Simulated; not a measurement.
According to PBE (plane waves, PAW), Ga2Se3 in the monoclinic phase (Cc; Pearson symbol mS20) relaxes to a = 6.805 Å, b = 11.983 Å, c = 6.766 Å, β = 108.6°. Ga on 4a has 4 nearest neighbours from 2.38 Å (tetrahedral); Ga on 4a has 4 nearest neighbours from 2.37 Å (tetrahedral); Se on 4a has 3 nearest neighbours from 2.49 Å (trigonal pyramidal); Se on 4a has 2 nearest neighbours from 2.37 Å (bent). Against the elements it lies at -0.59 eV/atom, with no fitted shifts.

It is gapped at this level: 1.04 eV (direct). The valence maximum lies at Γ and the conduction minimum at Γ.

Measured, for comparison: gap (eV) 2.05 [compiled measured gap; temperature not stated; as given in Manish Kothakonda, Aaron D. Kaplan, Eric B. Isaacs et al., ACS Materials Au (2022), arXiv:2208.02841] against 1.04 (no spin–orbit coupling). The calculation is for a static lattice.

The first step of the workflow began from a Materials Project structure, measured or hypothetical; the Crystallography Open Database files this formula in space group No. 9, but the cells were not matched. Whether it is the stable phase at ambient conditions was not checked. The PBE relaxation kept the symmetry of its start; whether a distortion lowers the energy is not shown. The references are the lowest solids computed at this level, not always the standard phases. Scalar-relativistic: spin–orbit coupling is off unless named, which matters more the heavier the elements.

Potentials: the later of the program's two PAW sets.
